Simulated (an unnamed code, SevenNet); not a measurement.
**Elastic constant C11 of rock-salt BaO: levels of theory against measurement**

Reference value: 126 GPa (measured, temperature not stated, not corrected to a static lattice; as tabulated in Oses et al. (2018), arXiv:1811.08464).

Problem. Put these levels in order of the elastic constant C11 that they give for rock-salt BaO, smallest first: LDA (unnamed code), PBE0 (unnamed code), PBEsol (unnamed code), SevenNet-0 (SevenNet).

Solution. SevenNet-0 (111 GPa), PBE0 (127 GPa), PBEsol (135 GPa), LDA (153 GPa)

Unless a cell is named, each level is at its own relaxed cell (SevenNet-0 22.03, LDA 20.06, PBEsol 20.68, PBE0 21.15 Å³/atom).

Differences against the reference: SevenNet-0 -11.9 %, LDA +21 %, PBEsol +7.1 %, PBE0 +0.8 %.

The reference has no zero-point or thermal correction, while the calculations are for a static lattice, so the differences are not the levels' errors alone. A static lattice is as a rule stiffer than a warm one, by over a tenth in soft solids.  Each level is taken at its own relaxed cell. The unnamed code's density-functional and Hartree–Fock values are scalar-relativistic unless marked +SOC, with PAW data made under PBE.

Machine-learned potentials (SevenNet-0) are trained on DFT data, which may include these solids.

Differences are worked out from the printed values.
